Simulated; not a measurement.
Results of revPBE (PAW) for rock-salt CsF.

Run with plane-wave cutoff 520 eV, 10×10×10 k mesh, Fermi–Dirac smearing 0.01 eV, scalar-relativistic PAW data made under PBE.

Response to compression and expansion:

```json
[
 {"V (Å³/atom)": "29.154", "P (GPa)": "1.14", "direct gap at Γ (eV)": "5.741", "smallest gap on the k mesh (eV)": "5.489"},
 {"V (Å³/atom)": "29.774", "P (GPa)": "0.71", "direct gap at Γ (eV)": "5.643", "smallest gap on the k mesh (eV)": "5.416"},
 {"V (Å³/atom)": "30.394", "P (GPa)": "0.34", "direct gap at Γ (eV)": "5.549", "smallest gap on the k mesh (eV)": "5.345"},
 {"V (Å³/atom)": "31.015", "P (GPa)": "0.00", "direct gap at Γ (eV)": "5.459", "smallest gap on the k mesh (eV)": "5.276"},
 {"V (Å³/atom)": "31.635", "P (GPa)": "-0.30", "direct gap at Γ (eV)": "5.372", "smallest gap on the k mesh (eV)": "5.208"},
 {"V (Å³/atom)": "32.255", "P (GPa)": "-0.56", "direct gap at Γ (eV)": "5.289", "smallest gap on the k mesh (eV)": "5.143"},
 {"V (Å³/atom)": "32.876", "P (GPa)": "-0.80", "direct gap at Γ (eV)": "5.208", "smallest gap on the k mesh (eV)": "5.079"}
]
```

The fundamental gap (5.28 eV at the equilibrium volume, with added k points) lies elsewhere than Γ–Γ.

Measured, for comparison: band gap 9.9 eV (temperature not stated, no zero-point or thermal correction, our sources range from 9.90 to 10.00; as tabulated in Aguado et al. (1998), arXiv:cond-mat/9809176).

Note: the cell is over a tenth larger than the published one: the level's own overestimate first of all, though another phase or state, or a fault of the published cell, is possible.

Spin–orbit coupling is not included.

The program is a code for electronic structure.
